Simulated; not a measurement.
# H2F (doublet): correlated methods under varied settings at distance H1–H2 along a hydrogen transfer = 1.096 Å

Aim: run H2F (doublet) at one geometry under a spread of methods and options, and see what each costs and gives.

Computed with an electronic-structure code, Gaussian basis. Level: the settings change from run to run.

4 further runs of the same task are left out: 4 that didn't finish.

### Step 1. What is computed

The geometry derives from fragments relaxed apart (PBE0/def2-TZVP) and kept rigid, so it is no stationary point. A hydrogen atom is moved between rigid fragments.

3 atoms, charge 0, spin multiplicity 2.

Atoms are counted from 1 here; the program's logs count them from 0.

Bond lengths: H2–F3 1.040 Å.

### Step 2. BCCD on UHF/6-31++G**

Contents of in.yaml:

```yaml
crystal:
  periodic: [false, false, false]
  atoms:
    - {symbol: H, position_ang: [0.000000, 0.000000, -1.077333]}
    - {symbol: H, position_ang: [0.000000, 0.000000, 0.018667]}
    - {symbol: F, position_ang: [0.000000, 0.000000, 1.058667]}
basis:
  gaussian: {orbitals: "6-31++G**"}
magnetization: {spin_polarized: true, initial_magnetization: 1}
correlation: {method: bccd, electrons: valence}
output: {forces: true}
```

Run with:

```sh
> dft run in.yaml --threads 1 --pin off --events-out ev --progress --plain --max-ram 2393MiB
```

Output, shortened:

```text
Functional definition: HF
  name "HF"
  cite "Fock, Z. Phys. 61, 126 (1930) doi:10.1007/BF01340294"
  parent pbe
[...]
268 factors; integrals over basis functions are off by at most 1.5e-3 eV
[...]
mean field -2734.47553877 eV, -100.4901225558 hartree, gradient 4.2e-6 eV, S^2 0.762965; 0 other end points of the search recorded, 0 dependent functions left out
1 core orbitals not correlated: weight in the atoms' cores, before any rotation towards them, 1.000 or more for the frozen orbitals, at most 0.000 for the correlated occupied ones
reference -2734.47553877 eV, -100.4901225558 hartree; 5, 4 occupied and 25, 26 virtual orbitals, 268 factors
second order -5.47569023 eV of doubles, -0.00000000 eV of singles
cycle   1  -5.38851470 eV  change    8.7e-2 eV  update   6.3e-2
[...]
cycle  12  -5.56367392 eV  change   -2.2e-6 eV  update   1.6e-6
[...]
Total energy: -2740.03921269 eV, -100.6945838012 hartree
Atom 0 at     0.000000     0.000000    -1.077333 Å, force    -0.000000    -0.000000    -0.919799 eV/Å
Atom 1 at     0.000000     0.000000     0.018667 Å, force    -0.000000     0.000000     3.514662 eV/Å
Atom 2 at     0.000000     0.000000     1.058667 Å, force     0.000000     0.000000    -2.594864 eV/Å
Dipole moment:    -0.000000    -0.000000    -0.512941 e Å
```

Wall time 1.1 s (1 thread of Arm Neoverse V1, shared host).

From the report: ⟨S²⟩ of the determinant 0.763 (pure doublet: 0.75); correlation -5.5637 eV; largest double amplitude 0.04.

### Step 3. CCSD on UHF/def2-TZVP

in.yaml: that of step 2 with these lines changed.

```diff
@@ -7,5 +7,4 @@
 basis:
-  gaussian: {orbitals: "6-31++G**"}
+  gaussian: {orbitals: def2-TZVP, fitting: {mean_field: def2-universal-jkfit}, point_charges: [{charge: 1.00, position_ang: [3.714, -0.466, -0.848]}]}
 magnetization: {spin_polarized: true, initial_magnetization: 1}
-correlation: {method: bccd, electrons: valence}
-output: {forces: true}
+correlation: {method: ccsd, electrons: all}
```

Launched as before.

Output, shortened:

```text
Functional definition: HF
  name "HF"
  cite "Fock, Z. Phys. 61, 126 (1930) doi:10.1007/BF01340294"
  parent pbe
[...]
113 factors; integrals over basis functions are off by at most 1.6e0 eV
[...]
mean field -2735.47001584 eV, -100.5266689138 hartree, gradient 1.8e-6 eV, S^2 0.766151; 1 other end points of the search recorded, 0 dependent functions left out
determinant -2735.47001584 eV, -100.5266689138 hartree, with singles and doubles -2743.56987442 eV, -100.8243332265 hartree
determinant -2732.09083220 eV, -100.4024862055 hartree, with singles and doubles -2739.34368264 eV, -100.6690235434 hartree
reference -2735.47001584 eV, -100.5266689138 hartree; 6, 5 occupied and 37, 38 virtual orbitals, 113 factors
second order -8.01214252 eV of doubles, -0.00000000 eV of singles
cycle   1  -8.13136076 eV  change    -1.3e0 eV  update   1.2e-2
[...]
cycle   8  -8.14981686 eV  change   -7.8e-7 eV  update   9.9e-6
Total energy: -2743.61983270 eV, -100.8261691594 hartree
```

It took 0.69 s on 1 thread of Arm Neoverse V1, shared host.

From the report: ⟨S²⟩ of the determinant 0.766 (pure doublet: 0.75); correlation -8.1498 eV; T1 0.011; largest double amplitude 0.04.

### Step 4. NEVPT2(3,8)/def2-mTZVP

Contents of in.yaml:

```yaml
crystal:
  periodic: [false, false, false]
  atoms:
    - {symbol: H, position_ang: [0.000000, 0.000000, -1.077333]}
    - {symbol: H, position_ang: [0.000000, 0.000000, 0.018667]}
    - {symbol: F, position_ang: [0.000000, 0.000000, 1.058667]}
basis:
  gaussian: {orbitals: def2-mTZVP}
magnetization: {spin_polarized: false, initial_magnetization: 1}
correlation: {method: sc_nevpt2, electrons: valence, active_space: {window: {electrons: 3, orbitals: 8}}}
accuracy: high
```

Launched as before.

Output:

```text
Functional definition: HF
  name "HF"
  cite "Fock, Z. Phys. 61, 126 (1930) doi:10.1007/BF01340294"
  parent pbe
  exchange = exact_x
  correlation = 0
385 factors; integrals over basis functions are off by at most 9.6e-9 eV
mean field evaluation 1: about -2733.5620 eV, gradient 2.5e1 eV
mean field evaluation 2: about -2733.5620 eV, gradient 2.5e1 eV
mean field evaluation 4: about -2735.2221 eV, gradient 2.1e0 eV
mean field evaluation 8: about -2735.2847 eV, gradient 1.6e-4 eV
mean field -2735.28467917 eV, -100.5198579171 hartree, gradient 2.6e-8 eV, S^2 0.750000; 0 other end points of the search recorded, 0 dependent functions left out
reference -2735.28467917 eV, -100.5198579171 hartree; 6, 5 occupied and 19, 20 virtual orbitals, 385 factors
state -2736.33634277 eV, -100.5585058414 hartree
state -2736.33634277 eV, -100.5585058414 hartree; corrected -2741.24727694 eV, -100.7389793436 hartree
Total energy: -2741.24727694 eV, -100.7389793436 hartree
```

It took 1.5 s on 1 thread of Arm Neoverse V1, shared host.

From the report: 102 determinants; active occupations 1.96, 1.00, 0.03, 0.00, 0.00, 0.00, 0.00, 0.00.

### Step 5. BCCD(T) on ROHF/def2-SVPD

Contents of in.yaml:

```yaml
crystal:
  periodic: [false, false, false]
  atoms:
    - {symbol: H, position_ang: [0.000000, 0.000000, -1.077333]}
    - {symbol: H, position_ang: [0.000000, 0.000000, 0.018667]}
    - {symbol: F, position_ang: [0.000000, 0.000000, 1.058667]}
basis:
  gaussian: {orbitals: def2-SVPD}
magnetization: {spin_polarized: false, initial_magnetization: 1}
correlation: {method: bccd_t, electrons: outside_noble_gas}
output: {forces: true}
```

Same command.

Output, shortened:

```text
Functional definition: HF
  name "HF"
  cite "Fock, Z. Phys. 61, 126 (1930) doi:10.1007/BF01340294"
  parent pbe
[...]
381 factors; integrals over basis functions are off by at most 1.3e-3 eV
[...]
mean field -2732.29137821 eV, -100.4098561356 hartree, gradient 2.5e-6 eV, S^2 0.750000; 0 other end points of the search recorded, 0 dependent functions left out
1 core orbitals not correlated: weight in the atoms' cores, before any rotation towards them, 1.000 or more for the frozen orbitals, at most 0.000 for the correlated occupied ones
reference -2732.29137821 eV, -100.4098561356 hartree; 5, 4 occupied and 33, 34 virtual orbitals, 381 factors
second order -6.14842926 eV of doubles, -0.03160145 eV of singles
cycle   1  -6.08776712 eV  change    9.4e-2 eV  update   6.9e-2
[...]
cycle  11  -6.28050732 eV  change   -5.1e-7 eV  update   2.9e-6
perturbative correction -0.15210814 eV, -0.0055898710 hartree
[...]
Total energy: -2738.72399367 eV, -100.6462503936 hartree
Atom 0 at     0.000000     0.000000    -1.077333 Å, force     0.000000     0.000000    -0.962348 eV/Å
Atom 1 at     0.000000     0.000000     0.018667 Å, force     0.000000    -0.000000     3.470912 eV/Å
Atom 2 at     0.000000     0.000000     1.058667 Å, force    -0.000000    -0.000000    -2.508563 eV/Å
Dipole moment:    -0.000000     0.000000    -0.486918 e Å
```

It took 2.6 s on 1 thread of Arm Neoverse V1, shared host.

From the report: correlation -6.4326 eV; largest double amplitude 0.04.

### Step 6. The runs in one table

| level | correlated | functions | energy (eV) | time |
| --- | --- | --- | --- | --- |
| BCCD on UHF/6-31++G** | valence | 31 | -2740.0392 | 1.1 s |
| CCSD on UHF/def2-TZVP (beside a point charge) | all | 43 | -2743.6198 | 0.69 s |
| NEVPT2(3,8)/def2-mTZVP | valence | 25 | -2741.2473 | 1.5 s |
| BCCD(T) on ROHF/def2-SVPD | outside noble gas | 39 | -2738.7240 | 2.6 s |

### Step 7. What came out

| quantity | value |
| --- | --- |
| runs | 4 |
| quickest | CCSD on UHF/def2-TZVP (beside a point charge), 0.69 s |
| slowest | BCCD(T) on ROHF/def2-SVPD, 2.6 s |

In words: Total energies in different bases, with other cores or another treatment of relativity can't be set against each other. BCCD(T) on ROHF/def2-SVPD took 4 times as long as CCSD on UHF/def2-TZVP (beside a point charge); the jobs differ in more than the method.
